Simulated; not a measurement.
With DFT-r²SCAN with PAW potentials, Li2O in the anti-fluorite structure (Fm-3m) relaxes to a = 4.573 Å. O has 8 nearest neighbours from 1.98 Å (cubic); Li has 4 nearest neighbours from 1.98 Å (tetrahedral). Against the elements it lies at -1.97 eV/atom, with no fitted shifts.

The Kohn–Sham gap is 5.77 eV (indirect). The valence maximum lies at Γ and the conduction minimum at X (3 equivalent valleys). HSE06 on the same cell gives 6.65 eV. Electrons at the band edge weigh 0.43, 0.43, 0.81 mₑ (principal values).

The bulk modulus is 87.1 GPa. Bader charges are O -1.73, Li +0.87 e.

Measured, for comparison: gap (eV) 8.00 [temperature not stated; as given in arXiv:1807.05623] against 5.77; HSE06 6.65; a (Å) 4.573 [0 K or low temperature; as given in Alok Shukla, Michael Dolg, Peter Fulde et al., The Journal of Chemical Physics (1998), arXiv:cond-mat/9803380] against 4.573; B₀ (GPa) 89.0 [0 K or low temperature; as given in Alok Shukla, Michael Dolg, Peter Fulde et al., The Journal of Chemical Physics (1998), arXiv:cond-mat/9803380] against 87.1. The calculation is for a static lattice.

The cell was relaxed with r²SCAN under the symmetry of its start. The references are the lowest solids computed at this level, not always the standard phases (solids in place of the gases).

Potentials: the later of the program's two PAW sets.
